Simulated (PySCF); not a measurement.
# CH3N: fields and orbitals, part 2 of 2

Aim: take CH3N and find what binds its two fragments and compute its lowest excited states.

PySCF 2.14.0; Gaussian basis, gas phase. The steps go on from the part before.

### Step 4. Excited states (LC-wPBE/def2-svp)

input.py reads:

```python
import numpy as np
from pyscf import gto, scf, dft, tdscf
from pyscf.scf import atom_ks, atom_hf
from scipy.linalg import block_diag

def solve(mol, dm0=None, hcore=None):
    mf = (dft.UKS if mol.spin else dft.RKS)(mol, xc='lc_wpbe')
    mf.grids.level = 3
    mf = mf.density_fit(auxbasis='def2-universal-jkfit')
    mf.conv_tol, mf.max_cycle = 1e-8, 80
    if hcore is not None:
        mf.get_hcore = lambda *args: hcore
    mf.kernel(dm0)
    if not mf.converged:
        mf = mf.newton().run(mf.mo_coeff, mf.mo_occ, max_cycle=30)
    assert mf.converged, 'SCF not converged'
    return mf

mol = gto.M(atom='''
C      0.02196    -0.17482     0.00130
N     -1.06877     0.14888    -0.00065
H      1.03727    -0.47506     0.00343
H      2.79907     0.08856    -0.02064
H      3.51328     0.39329     0.01399
''', basis='def2-svp', charge=0, spin=0, verbose=4)
mf = solve(mol)
td = mf.TDA()
td.nstates, td.singlet, td.conv_tol = 5, True, 1e-5
td.kernel()
td.analyze()
x, y = np.array([p[0] for p in td.xy]), np.array([p[1] + 0 * p[0] for p in td.xy])
f, mu = td.oscillator_strength(), td.transition_dipole()
nto = [td.get_nto(state=i + 1, verbose=4) for i in range(len(td.e))]
# spherically averaged free atoms, for the promolecule
atm = atom_ks.get_atm_nrks(mol, xc='lc_wpbe')
pro = block_diag(*[(atm[a[0]][2] * atm[a[0]][3]) @ atm[a[0]][2].T for a in mol._atom])
np.savez('result.npz', e=td.e, f=f, ok=td.converged, w=[n[0] for n in nto], nto=[n[1] for n in nto], x=x, y=y, c=mf.mo_coeff, occ=mf.mo_occ, eps=mf.mo_energy, pro=pro, mu=mu)
```

Command:

```bash
$ OMP_NUM_THREADS=1 python input.py
```

What it wrote:

```text
[ENV] PYSCF_TMPDIR <dir>
[ENV] PYSCF_MAX_MEMORY 1375
[INPUT] verbose = 4
[INPUT] num. atoms = 5
[INPUT] num. electrons = 16
[INPUT] charge = 0
[INPUT] spin (= nelec alpha-beta = 2S) = 0
[INPUT] symmetry False subgroup None
[INPUT] Mole.unit = angstrom
[INPUT] Symbol           X                Y                Z      unit          X                Y                Z       unit  Magmom
[INPUT]  1 C      0.021960000000  -0.174820000000   0.001300000000 AA    0.041498385695  -0.330361921096   0.002456643962 Bohr   0.0
[INPUT]  2 N     -1.068770000000   0.148880000000  -0.000650000000 AA   -2.019682590151   0.281342425425  -0.001228321981 Bohr   0.0
[INPUT]  3 H      1.037270000000  -0.475060000000   0.003430000000 AA    1.960156217228  -0.897733292736   0.006481760607 Bohr   0.0
[INPUT]  4 H      2.799070000000   0.088560000000  -0.020640000000 AA    5.289475703486   0.167354145591  -0.039003947211 Bohr   0.0
[INPUT]  5 H      3.513280000000   0.393290000000   0.013990000000 AA    6.639136998912   0.743210387530   0.026437268483 Bohr   0.0

nuclear repulsion = 29.1889083704376
number of shells = 21
number of NR pGTOs = 69
number of NR cGTOs = 43
basis = def2-svp
ecp = {}

******** <class 'pyscf.df.df_jk.DFRKS'> ********
method = DFRKS
initial guess = minao
damping factor = 0
level_shift factor = 0
DIIS = <class 'pyscf.scf.diis.CDIIS'>
diis_start_cycle = 1
diis_space = 8
diis_damp = 0
SCF conv_tol = 1e-08
SCF conv_tol_grad = None
SCF max_cycles = 80
direct_scf = False
XC library pyscf.dft.libxc version 7.0.0
    S. Lehtola, C. Steigemann, M. J.T. Oliveira, and M. A.L. Marques.,  SoftwareX 7, 1–5 (2018)
XC functionals = lc_wpbe
    O. A. Vydrov and G. E. Scuseria.,  J. Chem. Phys. 125, 234109 (2006)
radial grids:
    Treutler-Ahlrichs [JCP 102, 346 (1995); DOI:10.1063/1.469408] (M4) radial grids

becke partition: Becke, JCP 88, 2547 (1988); DOI:10.1063/1.454033
pruning grids: <function nwchem_prune at 0x792bc5349ee0>
grids dens level: 3
symmetrized grids: False
atomic radii adjust function: <function treutler_atomic_radii_adjust at 0x792bc534a3e0>
small_rho_cutoff = 0
Set gradient conv threshold to 0.0001
Initial guess from minao.
tot grids = 57448
******** <class 'pyscf.df.df.DF'> ********
auxbasis = auxmol.basis = def2-universal-jkfit
init E= -94.2445038739603
  HOMO = -0.426175855774531  LUMO = 0.0172798974556971  gap/eV = 12.06705
cycle= 1 E= -94.3960740361079  delta_E= -0.152  |g|= 0.445  |ddm|= 2.01
  HOMO = -0.393056408607134  LUMO = 0.0826163981630557  gap/eV = 12.94372
cycle= 2 E= -94.3615503655283  delta_E= 0.0345  |g|= 0.654  |ddm|= 0.671
  HOMO = -0.488938362064614  LUMO = 0.106995105794348  gap/eV = 16.21618
cycle= 3 E= -94.4501497948752  delta_E= -0.0886  |g|= 0.0278  |ddm|= 0.395
  HOMO = -0.492956702239176  LUMO = 0.113166061715163  gap/eV = 16.49344
cycle= 4 E= -94.4503901503317  delta_E= -0.00024  |g|= 0.00571  |ddm|= 0.0505
  HOMO = -0.492470569454109  LUMO = 0.113491687455767  gap/eV = 16.48907
cycle= 5 E= -94.4504046823676  delta_E= -1.45e-05  |g|= 0.00104  |ddm|= 0.0165
  HOMO = -0.492887336179803  LUMO = 0.11323208588358  gap/eV = 16.49335
cycle= 6 E= -94.4504051818086  delta_E= -4.99e-07  |g|= 0.0003  |ddm|= 0.00305
  HOMO = -0.492787084658401  LUMO = 0.113266236204901  gap/eV = 16.49155
cycle= 7 E= -94.4504052279601  delta_E= -4.62e-08  |g|= 3.17e-05  |ddm|= 0.000861
  HOMO = -0.492792021004097  LUMO = 0.113266958115087  gap/eV = 16.49170
cycle= 8 E= -94.4504052285786  delta_E= -6.19e-10  |g|= 4.66e-06  |ddm|= 0.00015
  HOMO = -0.492791638846745  LUMO = 0.113266835227704  gap/eV = 16.49169
Extra cycle  E= -94.450405228591  delta_E= -1.24e-11  |g|= 1.46e-06  |ddm|= 2e-05
converged SCF energy = -94.450405228591

******** <class 'pyscf.tdscf.rks.TDA'> for <class 'pyscf.df.df_jk.DFRKS'> ********
nstates = 5 singlet
deg_eia_thresh = 1.000e-03
wfnsym = None
conv_tol = 1e-05
eigh lindep = 1e-12
eigh level_shift = 0
eigh max_cycle = 100

Excitation energies (eV)
[8.18438705 8.65468726 8.65540775 9.83481931 9.87590997]

** Singlet excitation energies and oscillator strengths **
Excited State   1:      8.18439 eV    151.49 nm  f=0.0000
       7 -> 9        -0.39763
       7 -> 11        0.31954
       8 -> 10        0.48030
Excited State   2:      8.65469 eV    143.26 nm  f=0.0001
       7 -> 10        0.49536
       8 -> 9        -0.39001
       8 -> 11        0.30996
Excited State   3:      8.65541 eV    143.24 nm  f=0.0000
       7 -> 9         0.37490
       7 -> 11       -0.29829
       8 -> 10        0.51402
Excited State   4:      9.83482 eV    126.07 nm  f=0.0343
       6 -> 9        -0.54926
       6 -> 11        0.42764
Excited State   5:      9.87591 eV    125.54 nm  f=0.0387
       6 -> 10        0.69949

** Transition electric dipole moments (AU) **
state          X           Y           Z        Dip. S.      Osc.
  1         0.0001     -0.0002     -0.0051      0.0000      0.0000
  2         0.0186     -0.0065      0.0011      0.0004      0.0001
  3        -0.0003      0.0008      0.0076      0.0001      0.0000
  4         0.0822      0.3671     -0.0284      0.1424      0.0343
  5        -0.0070     -0.0268     -0.3989      0.1599      0.0387

** Transition velocity dipole moments (imaginary part, AU) **
state          X           Y           Z        Dip. S.      Osc.
  1         0.0001     -0.0000     -0.0020      0.0000      0.0000
  2         0.0049     -0.0017      0.0004      0.0000      0.0001
  3        -0.0001      0.0003      0.0028      0.0000      0.0000
  4         0.0071      0.0540     -0.0046      0.0030      0.0055
  5        -0.0011     -0.0042     -0.0637      0.0041      0.0075

** Transition magnetic dipole moments (imaginary part, AU) **
state          X           Y           Z
  1        -0.0012      0.0018     -0.0001
  2        -0.0002      0.0010     -0.0047
  3        -0.0008      0.0003     -0.0002
  4         0.0251      0.0935      1.4186
  5         0.3867      1.3594     -0.0994
State 1: 8.18439 eV  NTO largest component 0.5328433451687183
    occ-NTO: 0.997417 (MO #7)
    vir-NTO: 0.772143 (MO #9) + -0.621532 (MO #11)
State 2: 8.65469 eV  NTO largest component 0.5059994677851279
    occ-NTO: 0.995078 (MO #8)
    vir-NTO: 0.777468 (MO #9) + -0.616592 (MO #11)
State 3: 8.65541 eV  NTO largest component 0.5327695906203314
    occ-NTO: 0.997064 (MO #8)
    vir-NTO: 0.998377 (MO #10)
State 4: 9.83482 eV  NTO largest component 0.9965695298878378
    occ-NTO: 0.992730 (MO #6)
    vir-NTO: 0.782999 (MO #9) + -0.611183 (MO #11)
State 5: 9.87591 eV  NTO largest component 0.9963349169433694
    occ-NTO: 0.992632 (MO #6)
    vir-NTO: 0.998358 (MO #10)
Spherically averaged atomic KS for {'N', 'C', 'H'}

******** <class 'pyscf.scf.atom_ks.AtomSphAverageRKS'> ********
method = AtomSphAverageRKS
initial guess = vsap
damping factor = 0
level_shift factor = 0
diis_start_cycle = 1
diis_space = 12
SCF conv_tol = 1e-09
SCF conv_tol_grad = None
SCF max_cycles = 50
direct_scf = True
direct_scf_tol = 1e-13
XC library pyscf.dft.libxc version 7.0.0
    S. Lehtola, C. Steigemann, M. J.T. Oliveira, and M. A.L. Marques.,  SoftwareX 7, 1–5 (2018)
XC functionals = lc_wpbe
    O. A. Vydrov and G. E. Scuseria.,  J. Chem. Phys. 125, 234109 (2006)
radial grids:
    Treutler-Ahlrichs [JCP 102, 346 (1995); DOI:10.1063/1.469408] (M4) radial grids

becke partition: Becke, JCP 88, 2547 (1988); DOI:10.1063/1.454033
pruning grids: <function nwchem_prune at 0x792bc5349ee0>
grids dens level: 3
symmetrized grids: False
atomic radii adjust function: <function treutler_atomic_radii_adjust at 0x792bc534a3e0>
User specified grid scheme (100, 434)
small_rho_cutoff = 0
Set gradient conv threshold to 3.16228e-05
tot grids = 24752
init E= -8.29917021577428
cycle= 1 E= -8.31664222839915  delta_E= -0.0175  |g|=    0  |ddm|= 0.457
cycle= 2 E= -8.3184381538361  delta_E= -0.0018  |g|=    0  |ddm|= 0.0922
cycle= 3 E= -8.31863882140521  delta_E= -0.000201  |g|=    0  |ddm|= 0.0446
cycle= 4 E= -8.31866168466828  delta_E= -2.29e-05  |g|=    0  |ddm|= 0.012
cycle= 5 E= -8.31866433532345  delta_E= -2.65e-06  |g|=    0  |ddm|= 0.00479
cycle= 6 E= -8.31866464393776  delta_E= -3.09e-07  |g|=    0  |ddm|= 0.00148
cycle= 7 E= -8.31866467997768  delta_E= -3.6e-08  |g|=    0  |ddm|= 0.00054
cycle= 8 E= -8.31866468419009  delta_E= -4.21e-09  |g|=    0  |ddm|= 0.000177
cycle= 9 E= -8.31866468470057  delta_E= -5.1e-10  |g|=    0  |ddm|= 3.28e-05
Extra cycle  E= -8.31866468474239  delta_E= -4.18e-11  |g|=    0  |ddm|= 1.83e-05
Atomic HF for atom  C  converged. SCF energy = -8.31866468474239

******** <class 'pyscf.scf.atom_ks.AtomSphAverageRKS'> ********
method = AtomSphAverageRKS
initial guess = vsap
damping factor = 0
level_shift factor = 0
diis_start_cycle = 1
diis_space = 12
SCF conv_tol = 1e-09
SCF conv_tol_grad = None
SCF max_cycles = 50
direct_scf = True
direct_scf_tol = 1e-13
XC library pyscf.dft.libxc version 7.0.0
    S. Lehtola, C. Steigemann, M. J.T. Oliveira, and M. A.L. Marques.,  SoftwareX 7, 1–5 (2018)
XC functionals = lc_wpbe
    O. A. Vydrov and G. E. Scuseria.,  J. Chem. Phys. 125, 234109 (2006)
radial grids:
    Treutler-Ahlrichs [JCP 102, 346 (1995); DOI:10.1063/1.469408] (M4) radial grids

becke partition: Becke, JCP 88, 2547 (1988); DOI:10.1063/1.454033
pruning grids: <function nwchem_prune at 0x792bc5349ee0>
grids dens level: 3
symmetrized grids: False
atomic radii adjust function: <function treutler_atomic_radii_adjust at 0x792bc534a3e0>
User specified grid scheme (100, 434)
small_rho_cutoff = 0
Set gradient conv threshold to 3.16228e-05
tot grids = 24536
init E= -24.9175841130804
cycle= 1 E= -24.9243128959353  delta_E= -0.00673  |g|=    0  |ddm|= 0.265
cycle= 2 E= -24.9255528344538  delta_E= -0.00124  |g|=    0  |ddm|= 0.0911
cycle= 3 E= -24.9258124393658  delta_E= -0.00026  |g|=    0  |ddm|= 0.0468
cycle= 4 E= -24.9258671241029  delta_E= -5.47e-05  |g|=    0  |ddm|= 0.0206
cycle= 5 E= -24.9258787498832  delta_E= -1.16e-05  |g|=    0  |ddm|= 0.00966
cycle= 6 E= -24.9258812154386  delta_E= -2.47e-06  |g|=    0  |ddm|= 0.00442
cycle= 7 E= -24.9258817390843  delta_E= -5.24e-07  |g|=    0  |ddm|= 0.00204
cycle= 8 E= -24.9258818502305  delta_E= -1.11e-07  |g|=    0  |ddm|= 0.000939
cycle= 9 E= -24.9258818738287  delta_E= -2.36e-08  |g|=    0  |ddm|= 0.000433
cycle= 10 E= -24.9258818788383  delta_E= -5.01e-09  |g|=    0  |ddm|= 0.000199
cycle= 11 E= -24.9258818801467  delta_E= -1.31e-09  |g|=    0  |ddm|= 5.19e-05
cycle= 12 E= -24.9258818801834  delta_E= -3.67e-11  |g|=    0  |ddm|= 7.21e-06
Extra cycle  E= -24.9258818801875  delta_E= -4.05e-12  |g|=    0  |ddm|= 5.65e-06
Atomic HF for atom  N  converged. SCF energy = -24.9258818801875

******** <class 'pyscf.scf.atom_ks.AtomSphAverageRKS'> ********
method = AtomSphAverageRKS
initial guess = vsap
damping factor = 0
level_shift factor = 0
diis_start_cycle = 1
diis_space = 12
SCF conv_tol = 1e-09
SCF conv_tol_grad = None
SCF max_cycles = 50
direct_scf = True
direct_scf_tol = 1e-13
XC library pyscf.dft.libxc version 7.0.0
    S. Lehtola, C. Steigemann, M. J.T. Oliveira, and M. A.L. Marques.,  SoftwareX 7, 1–5 (2018)
XC functionals = lc_wpbe
    O. A. Vydrov and G. E. Scuseria.,  J. Chem. Phys. 125, 234109 (2006)
radial grids:
    Treutler-Ahlrichs [JCP 102, 346 (1995); DOI:10.1063/1.469408] (M4) radial grids

becke partition: Becke, JCP 88, 2547 (1988); DOI:10.1063/1.454033
pruning grids: <function nwchem_prune at 0x792bc5349ee0>
grids dens level: 3
symmetrized grids: False
atomic radii adjust function: <function treutler_atomic_radii_adjust at 0x792bc534a3e0>
User specified grid scheme (100, 434)
small_rho_cutoff = 0
Set gradient conv threshold to 3.16228e-05
tot grids = 26240
init E= 28.8075996907222
cycle= 1 E= 28.8022360897659  delta_E= -0.00536  |g|=    0  |ddm|= 0.154
cycle= 2 E= 28.8021635793667  delta_E= -7.25e-05  |g|=    0  |ddm|= 0.0177
cycle= 3 E= 28.8021628420541  delta_E= -7.37e-07  |g|=    0  |ddm|= 0.00179
cycle= 4 E= 28.8021628348126  delta_E= -7.24e-09  |g|=    0  |ddm|= 0.000177
cycle= 5 E= 28.8021628347418  delta_E= -7.09e-11  |g|=    0  |ddm|= 1.75e-05
Extra cycle  E= 28.8021628347411  delta_E= -6.93e-13  |g|=    0  |ddm|= 1.73e-06
Atomic HF for atom  H  converged. SCF energy = 28.8021628347411
```

It took 16 s on 1 thread of AMD EPYC 7R43 (Zen 3), shared host; peak memory 0.27 GiB.

### Step 5. Post-processing

TDA singlet states:

```
state  energy (eV)      f  leading pair's weight
   S1         8.18  0.000                   0.53
   S2         8.65  0.000                   0.51
   S3         8.65  0.000                   0.53
   S4         9.84  0.034                   1.00
   S5         9.88  0.039                   1.00
```

### Step 6. Summary of results

What follows sums up all 2 parts.

| quantity | value |
| --- | --- |
| interaction energy, counterpoise (HF/def2-tzvp) | +2.6 kcal/mol |
| lowest singlet excitation (LC-wPBE/def2-svp) | 8.18 eV |

What this shows: The counterpoise-corrected interaction energy of the frozen fragments is +2.6 kcal/mol without dispersion correction and +1.4 kcal/mol with D3(BJ). The geometry was not optimised at these levels.
